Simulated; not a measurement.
Computed properties of Fe$_{2}$B

Fe₂B:
```
Fe2B
1.0
   -2.54667     2.54667     2.11596
    2.54667    -2.54667     2.11596
    2.54667     2.54667    -2.11596
Fe B
4 2
Direct
  0.66772   0.16772   0.83544
  0.33228   0.83228   0.16456
  0.16772   0.33228   0.50000
  0.83228   0.66772   0.50000
  0.25000   0.25000   0.00000
  0.75000   0.75000   0.00000
```
The run is spin-polarised; directions of the spins, atom by atom: ↑ ↑ ↑ ↑ 0 0.

Space group I4/mcm (No. 140); conventional cell a = b = 5.0933 Å, c = 4.2319 Å, α = β = γ = 90.00°.

Method: the unnamed program at the r²SCAN level (PAW). Structure relaxed to zero pressure with the same functional. Other levels are named where they apply.

**Cell and energy**

* **Volume per atom**: 9.15 Å³
* **Density**: 7.41 g/cm³
* **Formation energy from the elements (no fitted shifts)**: -0.24 eV/atom

**Electronic structure**

- Electronic character = metallic (no gap)
- Density of states at the Fermi level = 0.51 states/eV per atom (mean over ±0.08 eV)

**Magnetism**

* **Magnetic order**: ferromagnetic
* **Net moment**: 1.55 μB per atom

Measured values beside these (the calculation is for a static lattice, so differences also hold thermal and zero-point effects unless the basis says static lattice):

| quantity | measured | r²SCAN | basis and source |
|---|---|---|---|
| ΔH_f (eV/atom) | -0.23 | -0.24 | room temperature; 298 K; as given in Amanda Wang, Ryan Kingsbury, Matthew McDermott et al., Scientific Reports (2021), doi:10.1038/s41598-021-94550-5 |

The workflow started from a Materials Project entry (that database holds measured and hypothetical structures alike); the Crystallography Open Database files this formula in space group No. 140, but the cells were not matched. Whether it is the stable phase at ambient conditions was not checked. The r²SCAN relaxation kept the symmetry of its start; its stability against distortions is not shown here. The final state is ferromagnetic, chosen from 5 collinear starts compared on coarse meshes (ties went to the first, and starts can fall back to one state), not a proven ground state. Other orbital occupations within this spin state were not tried. For itinerant 3d metals, meta-GGAs of the SCAN family and hybrids are commonly reported to give too large moments. Point labels and valley counts follow the cell and symmetry of the run, lower than the named group. The references are the lowest solids computed at this level, not always the standard phases.

Potentials: the later of the program's two PAW sets.
